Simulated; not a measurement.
Relaxed-ion elastic tensor of InAs (zinc blende, F-43m) in GPa (Voigt order), PBEsol (plane waves, PAW); density 5.59 g/cm³, 28.20 Å³ per atom.

|  | 1 | 2 | 3 | 4 | 5 | 6 |
|---|---|---|---|---|---|---|
| 1 | 78.7 | 44.1 | 44.1 | 0.0 | 0.0 | 0.0 |
| 2 | 44.1 | 78.7 | 44.1 | 0.0 | 0.0 | 0.0 |
| 3 | 44.1 | 44.1 | 78.7 | 0.0 | 0.0 | 0.0 |
| 4 | 0.0 | 0.0 | 0.0 | 35.6 | 0.0 | 0.0 |
| 5 | 0.0 | 0.0 | 0.0 | 0.0 | 35.6 | 0.0 |
| 6 | 0.0 | 0.0 | 0.0 | 0.0 | 0.0 | 35.6 |

Task: Is the crystal mechanically stable?

Result: Yes: the smallest eigenvalue of C is 34.5 GPa.

Task: Work out the Voigt, Reuss and Hill averages.

Result: K_V = 55.6, K_R = 55.6, K_H = 55.6; G_V = 28.3, G_R = 25.0, G_H = 26.6 GPa.

Task: Give Young's modulus, Poisson's ratio, Pugh's ratio and the universal anisotropy index.

Result: E = 9KG/(3K + G) = 68.9 GPa; ν = 0.29; K/G = 2.09 (ductile by the Pugh limit of 1.75); A_U = 5G_V/G_R + K_V/K_R − 6 = 0.66.

Task: Estimate the sound speeds and the Debye temperature.

Result: v_l = √((K + 4G/3)/ρ) = 4040 m/s, v_t = √(G/ρ) = 2180 m/s, mean 2440 m/s; Θ = (h/k)(3n/4πV)^(1/3) v_m = 238 K.

Task: Give the Zener ratio and Young's modulus along [100], [110] and [111].

Result: A = 2C44/(C11 − C12) = 2.06; 1/E = S11 − 2(S11 − S12 − S44/2)Γ with Γ = 0, 1/4, 1/3 gives 46.9, 72.2, 88.0 GPa.

The cell was relaxed with PBEsol under the symmetry of its start. The measured gap is 0.44 eV (E0, Γ; static lattice; as given in arXiv:2302.06325), which this level misses. As this level gives no gap, shear constants depend on the k-mesh and smearing (Fermi–Dirac, 0.1 eV here).

Potentials: the earlier of the program's two PAW sets. The files were generated under PBE; for other functionals the program regenerates the frozen cores, and for LDA and PBEsol the local potential too.
